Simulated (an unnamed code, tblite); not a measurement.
**The cluster Nb2Si2: spin-state energies by level**

Is the singlet the ground state of the cluster Nb2Si2? Other spin states are computed and compared level by level.

Computed with the unnamed code, Gaussian basis. Level: as each input shows.

Levels to be run: triplet, relaxed (GFN1-xTB, GFN2-xTB, PBE0-D4/def2-TZVP, PBE-D4/def2-TZVP, r2SCAN-D4/def2-TZVP, LC-ωPBE/def2-TZVP, ωB97X-V/def2-TZVP, r2SCAN0-D4/def2-TZVP, B97M-V/def2-TZVP, PBE-QIDH/def2-TZVP, RPA/def2-TZVP); quintet, relaxed (GFN1-xTB, GFN2-xTB, PBE0-D4/def2-TZVP, PBE-D4/def2-TZVP, r2SCAN-D4/def2-TZVP, LC-ωPBE/def2-TZVP, ωB97X-V/def2-TZVP, r2SCAN0-D4/def2-TZVP, B97M-V/def2-TZVP, PBE-QIDH/def2-TZVP, RPA/def2-TZVP); broken-symmetry singlet, at the geometry of the singlet (PBE0-D4/def2-TZVP, PBE-D4/def2-TZVP, r2SCAN-D4/def2-TZVP); the singlet's energies come from earlier runs.

3 further runs of the same task are left out: 2 that didn't finish, 1 set aside as unsound or not needed. Runs told in other sessions of the task aren't counted.

## (1) The structure

The geometry is that of the singlet, from an earlier relaxation (r2SCAN-D4/def2-SVP). At that level it is the lowest of the isomers that a small search found.

4 atoms, charge 0, spin multiplicity 1.

Atoms are counted from 1 here; the program's logs count them from 0.

Bond lengths: Nb1–Nb2 2.031 Å, Nb1–Si3 2.556 Å, Nb1–Si4 2.556 Å, Si3–Si4 2.196 Å. Angles: Nb2–Nb1–Si3 154.5°, Nb2–Nb1–Si4 154.6°, Si3–Nb1–Si4 50.9°, Nb1–Si3–Si4 64.6°, Nb1–Si4–Si3 64.5°.

As a file:

```
Nb   -0.1231    0.6345    0.0000
Nb   -0.5533    2.6194   -0.0124
Si    0.0182   -1.6890    1.0547
Si    0.6582   -1.5649   -1.0422
```

Nb takes a core potential in the def2 sets. No spin-orbit coupling is included.

## (2) Relaxing the triplet

in.yaml

```yaml
crystal:
  periodic: [false, false, false]
  atoms:
    - {symbol: Nb, position_ang: [-0.123083, 0.634537, 0.000017]}
    - {symbol: Nb, position_ang: [-0.553334, 2.619388, -0.012430]}
    - {symbol: Si, position_ang: [0.018237, -1.688985, 1.054650]}
    - {symbol: Si, position_ang: [0.658170, -1.564939, -1.042227]}
basis:
  gaussian: {orbitals: def2-SVP}
magnetization: {spin_polarized: true, initial_magnetization: 2}
hamiltonian: {xc: r2scan, dispersion: d4}
scf: {omitted_lower_state_checks: [starts]}
output: {orbitals: {seedname: orbitals}}
relax: {f_tol: 0.02, max_steps: 100}
```

Launch:

```console
dft run in.yaml --threads 4 --pin off --events-out ev --progress --plain --max-ram 3916MiB
```

Log:

```text
Functional definition: r2SCAN
  name "r2SCAN"
  cite "Furness, Kaplan, Ning, Perdew & Sun, J. Phys. Chem. Lett. 11, 8208 (2020) doi:10.1021/acs.jpclett.0c02405"
  cite "Furness, Kaplan, Ning, Perdew & Sun, J. Phys. Chem. Lett. 11, 9248 (2020) doi:10.1021/acs.jpclett.0c03077"
  parent r2scan
  parameter k0 = 0.174
  parameter k1 = 0.065
  parameter a1 = 4.9479
  exchange = r2scan_x(k0 = k0, k1 = k1, a1 = a1)
  correlation = r2scan_c
these checks for a lower state are left out or cut short: starts
946 factors; their error is unknown
mean field evaluation 1: about -18814.3438 eV, gradient 6.8e1 eV
mean field evaluation 2: about -18448.6626 eV, gradient 1.7e2 eV
mean field evaluation 4: about -18813.2457 eV, gradient 6.7e1 eV
mean field evaluation 8: about -18844.1524 eV, gradient 6.3e-1 eV
mean field evaluation 16: about -18844.6885 eV, gradient 4.2e-1 eV
mean field evaluation 32: about -18844.6444 eV, gradient 1.4e-5 eV
mean field -18844.64443138 eV, -692.5279094943 hartree, gradient 6.3e-6 eV, S^2 2.148408; 0 other end points of the search recorded, 0 dependent functions left out
the calculation of the forces begins
reference -18844.64445473 eV, -692.5279103525 hartree; 28, 26 occupied and 70, 72 virtual orbitals, 946 factors
relax step   1: F+E_penalty+E_count = -18844.68889182 eV  Δ(F+E_penalty+E_count) = +0.000e0 eV  max|allowed force component| = 7.077e-1 eV/Å  Δτ_max = 0.0000 Å  (175 SCF iters, accepted)
these checks for a lower state are left out or cut short: starts, cluster_reference, orbital_swaps, neighbouring_geometries, increment
946 factors; their error is unknown
mean field -18844.64563820 eV, -692.5279538442 hartree, gradient 7.5e-6 eV, S^2 2.245634; 0 other end points of the search recorded, 0 dependent functions left out
the calculation of the forces begins
reference -18844.64566169 eV, -692.5279547073 hartree; 28, 26 occupied and 70, 72 virtual orbitals, 946 factors
relax step   2: F+E_penalty+E_count = -18844.68988081 eV  Δ(F+E_penalty+E_count) = -9.890e-4 eV  max|allowed force component| = 5.872e-1 eV/Å  Δτ_max = 0.0406 Å  (94 SCF iters, accepted)
these checks for a lower state are left out or cut short: starts, cluster_reference, orbital_swaps, neighbouring_geometries, increment
946 factors; their error is unknown
mean field evaluation 64: about -18844.6527 eV, gradient 1.7e-5 eV
mean field -18844.65271985 eV, -692.5282140900 hartree, gradient 8.9e-6 eV, S^2 2.196206; 0 other end points of the search recorded, 0 dependent functions left out
the calculation of the forces begins
reference -18844.65274327 eV, -692.5282149510 hartree; 28, 26 occupied and 70, 72 virtual orbitals, 946 factors
relax step   3: F+E_penalty+E_count = -18844.69707072 eV  Δ(F+E_penalty+E_count) = -7.190e-3 eV  max|allowed force component| = 6.050e-2 eV/Å  Δτ_max = 0.0191 Å  (93 SCF iters, accepted)
these checks for a lower state are left out or cut short: starts, cluster_reference, orbital_swaps, neighbouring_geometries, increment
946 factors; their error is unknown
mean field -18844.65279257 eV, -692.5282167626 hartree, gradient 7.5e-6 eV, S^2 2.191245; 0 other end points of the search recorded, 0 dependent functions left out
the calculation of the forces begins
reference -18844.65281599 eV, -692.5282176233 hartree; 28, 26 occupied and 70, 72 virtual orbitals, 946 factors
relax step   4: F+E_penalty+E_count = -18844.69715452 eV  Δ(F+E_penalty+E_count) = -8.380e-5 eV  max|allowed force component| = 4.920e-3 eV/Å  Δτ_max = 0.0022 Å  (93 SCF iters, accepted)
these checks for a lower state are left out or cut short: starts
946 factors; their error is unknown
mean field -18844.65279257 eV, -692.5282167626 hartree, gradient 7.5e-6 eV, S^2 2.191245; 0 other end points of the search recorded, 0 dependent functions left out
the calculation of the forces begins
reference -18844.65281599 eV, -692.5282176233 hartree; 28, 26 occupied and 70, 72 virtual orbitals, 946 factors
Total energy: -18844.69717794 eV, -692.5298478948 hartree
Atom 0 at    -0.128972     0.632228    -0.002120 Å, force    -0.002884    -0.002519    -0.001074 eV/Å
Atom 1 at    -0.554098     2.639060    -0.011426 Å, force     0.000792     0.004920     0.000507 eV/Å
Atom 2 at     0.022546    -1.697556     1.052040 Å, force     0.002334    -0.001051    -0.003873 eV/Å
Atom 3 at     0.660514    -1.573730    -1.038485 Å, force    -0.000241    -0.001350     0.004440 eV/Å
Dipole moment:    -0.281168     1.338091    -0.005810 e Å
Checks for a lower state left out: starts
```

Run time: 64 s. Hardware: 4 threads of Arm Neoverse V2, shared host.

Along the way:

```csv
step,energy from step 1 (eV),largest force component (eV/Å)
1,0.0000,0.7077
2,-0.0010,0.5872
3,-0.0082,0.0605
4,-0.0083,0.0049
```

Distances of close pairs at the start and the end, largest changes first:

```csv
bond,before (Å),after (Å),change (Å)
Nb1–Nb2,2.031,2.051,+0.020
Si3–Si4,2.196,2.189,-0.007
Nb1–Si3,2.556,2.562,+0.006
Nb1–Si4,2.556,2.562,+0.006
```

## (3) Triplet, first pass, PBE0-D4/def2-SVP

start.molden holds the orbitals of an earlier run on this state, given as this run's starting guess.

in.yaml

```yaml
crystal:
  periodic: [false, false, false]
  atoms:
    - {symbol: Nb, position_ang: [-0.128972, 0.632228, -0.002120]}
    - {symbol: Nb, position_ang: [-0.554098, 2.639060, -0.011426]}
    - {symbol: Si, position_ang: [0.022546, -1.697556, 1.052040]}
    - {symbol: Si, position_ang: [0.660514, -1.573730, -1.038485]}
basis:
  gaussian: {orbitals: def2-SVP, initial_orbitals: start.molden}
magnetization: {spin_polarized: true, initial_magnetization: 2}
hamiltonian: {xc: pbe0, dispersion: d4}
output: {orbitals: {seedname: orbitals}}
```

Launched as before.

Log (excerpt; [...] marks lines left out):

```text
Functional definition: PBE0
  name "PBE0"
  cite "Adamo & Barone, J. Chem. Phys. 110, 6158 (1999) doi:10.1063/1.478522"
  cite "Perdew, Burke & Ernzerhof, Phys. Rev. Lett. 77, 3865 (1996) doi:10.1103/PhysRevLett.77.3865"
  parent pbe
[...]
986 factors; integrals over basis functions are off by at most 8.5e-4 eV
[...]
mean field -18836.99903877 eV, -692.2469464983 hartree, gradient 3.3e-6 eV, S^2 2.218325; 9 other end points of the search recorded, 0 dependent functions left out
reference -18836.99906936 eV, -692.2469476226 hartree; 28, 26 occupied and 70, 72 virtual orbitals, 986 factors
Total energy: -18837.20148532 eV, -692.2543862716 hartree
```

It took 12 s on 4 threads of Arm Neoverse V2, shared host.

Report: HOMO -5.20 eV, LUMO -3.48 eV (over both spins); ⟨S²⟩ 2.218 (pure: 2.00). Doubts: spin contamination.

## (4) Triplet, GFN1-xTB

Tight binding, by tblite at 300 K electronic temperature and without a spin-polarisation term:

```python
tblite.interface.Calculator('GFN1-xTB', numbers, positions, charge=0, uhf=2).singlepoint()
```

Energy -194.3275 eV.

## (5) Triplet, GFN2-xTB

Tight binding, by tblite at 300 K electronic temperature and without a spin-polarisation term:

```python
tblite.interface.Calculator('GFN2-xTB', numbers, positions, charge=0, uhf=2).singlepoint()
```

Energy -185.0277 eV.

## (6) Triplet, PBE0-D4/def2-TZVP

in.yaml, as its differences from that of step 3:

```diff
@@ -8,5 +8,6 @@
 basis:
-  gaussian: {orbitals: def2-SVP, initial_orbitals: start.molden}
+  gaussian: {orbitals: def2-TZVP, initial_orbitals: start.molden}
 magnetization: {spin_polarized: true, initial_magnetization: 2}
 hamiltonian: {xc: pbe0, dispersion: d4}
+scf: {omitted_lower_state_checks: [starts]}
 output: {orbitals: {seedname: orbitals}}
```

Same command.

Log (excerpt; [...] marks lines left out):

```text
Functional definition: PBE0
  name "PBE0"
  cite "Adamo & Barone, J. Chem. Phys. 110, 6158 (1999) doi:10.1063/1.478522"
  cite "Perdew, Burke & Ernzerhof, Phys. Rev. Lett. 77, 3865 (1996) doi:10.1103/PhysRevLett.77.3865"
  parent pbe
[...]
1278 factors; their error is unknown
[...]
mean field -18843.20951849 eV, -692.4751774185 hartree, gradient 4.5e-6 eV, S^2 2.229482; 0 other end points of the search recorded, 0 dependent functions left out
reference -18843.20954965 eV, -692.4751785633 hartree; 28, 26 occupied and 126, 128 virtual orbitals, 1278 factors
Total energy: -18843.41196560 eV, -692.4826172124 hartree
Checks for a lower state left out: starts
```

It took 11 s on 4 threads of Arm Neoverse V2, shared host; peak memory 0.74 GiB.

HOMO -5.18 eV, LUMO -3.44 eV (over both spins); ⟨S²⟩ 2.229 (pure: 2.00). Doubts: spin contamination.

## (7) Triplet, PBE-D4/def2-TZVP

in.yaml, as its differences from that of step 6:

```diff
@@ -10,3 +10,3 @@
 magnetization: {spin_polarized: true, initial_magnetization: 2}
-hamiltonian: {xc: pbe0, dispersion: d4}
+hamiltonian: {xc: pbe, dispersion: d4}
 scf: {omitted_lower_state_checks: [starts]}
```

The command is unchanged.

Log (excerpt; [...] marks lines left out):

```text
Functional definition: PBE
  name "PBE"
  cite "Perdew, Burke & Ernzerhof, Phys. Rev. Lett. 77, 3865 (1996) doi:10.1103/PhysRevLett.77.3865"
  parent pbe
[...]
1140 factors; their error is unknown
[...]
mean field -18844.77957467 eV, -692.5328759186 hartree, gradient 9.9e-6 eV, S^2 2.046271; 0 other end points of the search recorded, 0 dependent functions left out
reference -18844.77961476 eV, -692.5328773920 hartree; 28, 26 occupied and 126, 128 virtual orbitals, 1140 factors
Total energy: -18845.01154872 eV, -692.5414008077 hartree
Checks for a lower state left out: starts
```

Run time: 3.6 s. Hardware: 4 threads of Arm Neoverse V2, shared host.

From the report: HOMO -4.48 eV, LUMO -3.99 eV (over both spins); ⟨S²⟩ 2.046 (pure: 2.00).

## (8) Triplet, r2SCAN-D4/def2-TZVP

in.yaml, as its differences from that of step 7:

```diff
@@ -10,3 +10,3 @@
 magnetization: {spin_polarized: true, initial_magnetization: 2}
-hamiltonian: {xc: pbe, dispersion: d4}
+hamiltonian: {xc: r2scan, dispersion: d4}
 scf: {omitted_lower_state_checks: [starts]}
```

Same command.

Log (excerpt; [...] marks lines left out):

```text
Functional definition: r2SCAN
  name "r2SCAN"
  cite "Furness, Kaplan, Ning, Perdew & Sun, J. Phys. Chem. Lett. 11, 8208 (2020) doi:10.1021/acs.jpclett.0c02405"
  cite "Furness, Kaplan, Ning, Perdew & Sun, J. Phys. Chem. Lett. 11, 9248 (2020) doi:10.1021/acs.jpclett.0c03077"
  parent r2scan
[...]
1140 factors; their error is unknown
[...]
mean field -18850.78142490 eV, -692.7534398464 hartree, gradient 5.6e-6 eV, S^2 2.202361; 0 other end points of the search recorded, 0 dependent functions left out
reference -18850.78145021 eV, -692.7534407765 hartree; 28, 26 occupied and 126, 128 virtual orbitals, 1140 factors
Total energy: -18850.82581215 eV, -692.7550710480 hartree
Checks for a lower state left out: starts
```

Wall time 21 s (4 threads of Arm Neoverse V2, shared host).

From the report: HOMO -4.51 eV, LUMO -3.91 eV (over both spins); ⟨S²⟩ 2.202 (pure: 2.00). Doubts: spin contamination.

## (9) Triplet, LC-ωPBE/def2-TZVP

in.yaml, as its differences from that of step 8:

```diff
@@ -10,3 +10,3 @@
 magnetization: {spin_polarized: true, initial_magnetization: 2}
-hamiltonian: {xc: r2scan, dispersion: d4}
+hamiltonian: {xc: {name: LC-wPBE}}
 scf: {omitted_lower_state_checks: [starts]}
```

Launched as before.

Log (excerpt; [...] marks lines left out):

```text
Functional definition: LC-wPBE
  name "LC-wPBE"
  cite "Vydrov & Scuseria, J. Chem. Phys. 125, 234109 (2006) doi:10.1063/1.2409292"
  cite "Heyd & Scuseria, J. Chem. Phys. 120, 7274 (2004) doi:10.1063/1.1668634"
  cite "Ernzerhof & Perdew, J. Chem. Phys. 109, 3313 (1998) doi:10.1063/1.476928"
  cite "Perdew, Burke & Ernzerhof, Phys. Rev. Lett. 77, 3865 (1996) doi:10.1103/PhysRevLett.77.3865"
  parent pbe
[...]
1140 factors; their error is unknown
414 factors; integrals over basis functions are off by at most 3.1e-5 eV
[...]
mean field -18843.16141455 eV, -692.4734096311 hartree, gradient 5.6e-6 eV, S^2 2.171618; 0 other end points of the search recorded, 0 dependent functions left out
reference -18843.16141455 eV, -692.4734096312 hartree; 28, 26 occupied and 126, 128 virtual orbitals, 1140 factors
Total energy: -18843.16141455 eV, -692.4734096312 hartree
Checks for a lower state left out: starts
```

Wall time 14 s (4 threads of Arm Neoverse V2, shared host).

HOMO -6.90 eV, LUMO -1.71 eV (over both spins); ⟨S²⟩ 2.172 (pure: 2.00). Doubts: spin contamination.

## (10) Triplet, ωB97X-V/def2-TZVP

in.yaml, as its differences from that of step 9:

```diff
@@ -10,3 +10,3 @@
 magnetization: {spin_polarized: true, initial_magnetization: 2}
-hamiltonian: {xc: {name: LC-wPBE}}
+hamiltonian: {xc: {name: wB97X-V}}
 scf: {omitted_lower_state_checks: [starts]}
```

The command is unchanged.

Log (excerpt; [...] marks lines left out):

```text
Functional definition: wB97X-V
  name "wB97X-V"
  cite "Mardirossian & Head-Gordon, Phys. Chem. Chem. Phys. 16, 9904 (2014) doi:10.1039/C3CP54374A"
  cite "Becke, J. Chem. Phys. 107, 8554 (1997) doi:10.1063/1.475007"
  cite "Vydrov & Van Voorhis, J. Chem. Phys. 133, 244103 (2010) doi:10.1063/1.3521275"
[...]
      + integral(e_c_pw_opposite_spin*poly(b97_u_opposite, cos0, cos1)) + vv10(b, c)
[...]
1188 factors; their error is unknown
282 factors; integrals over basis functions are off by at most 1.6e-5 eV
[...]
mean field -18844.00724951 eV, -692.5044934926 hartree, gradient 4.8e-6 eV, S^2 2.012413; 0 other end points of the search recorded, 0 dependent functions left out
reference -18844.00724757 eV, -692.5044934213 hartree; 28, 26 occupied and 126, 128 virtual orbitals, 1188 factors
Total energy: -18844.00724757 eV, -692.5044934213 hartree
Checks for a lower state left out: starts
```

Run time: 40 s. Hardware: 4 threads of Arm Neoverse V2, shared host; peak memory 1 GiB.

HOMO -6.73 eV, LUMO -1.82 eV (over both spins); ⟨S²⟩ 2.012 (pure: 2.00).

## (11) Triplet, r2SCAN0-D4/def2-TZVP

in.yaml, as its differences from that of step 10:

```diff
@@ -10,3 +10,3 @@
 magnetization: {spin_polarized: true, initial_magnetization: 2}
-hamiltonian: {xc: {name: wB97X-V}}
+hamiltonian: {xc: {name: r2SCAN0}, dispersion: d4}
 scf: {omitted_lower_state_checks: [starts]}
```

Launched as before.

Log (excerpt; [...] marks lines left out):

```text
Functional definition: r2SCAN0
  name "r2SCAN0"
  cite "Bursch, Neugebauer, Ehlert & Grimme, J. Chem. Phys. 156, 134105 (2022) doi:10.1063/5.0086040"
  cite "Furness, Kaplan, Ning, Perdew & Sun, J. Phys. Chem. Lett. 11, 8208 (2020) doi:10.1021/acs.jpclett.0c02405"
  cite "Furness, Kaplan, Ning, Perdew & Sun, J. Phys. Chem. Lett. 11, 9248 (2020) doi:10.1021/acs.jpclett.0c03077"
  parent r2scan
[...]
1278 factors; their error is unknown
[...]
mean field -18847.41659937 eV, -692.6297847890 hartree, gradient 9.9e-6 eV, S^2 2.408746; 0 other end points of the search recorded, 0 dependent functions left out
reference -18847.41661896 eV, -692.6297855090 hartree; 28, 26 occupied and 126, 128 virtual orbitals, 1278 factors
Total energy: -18847.47732031 eV, -692.6320162424 hartree
Checks for a lower state left out: starts
```

Wall time 24 s (4 threads of Arm Neoverse V2, shared host); peak memory 0.83 GiB.

Report: HOMO -5.30 eV, LUMO -3.42 eV (over both spins); ⟨S²⟩ 2.409 (pure: 2.00). Doubts: spin contamination.

[end of part 1 of 3]
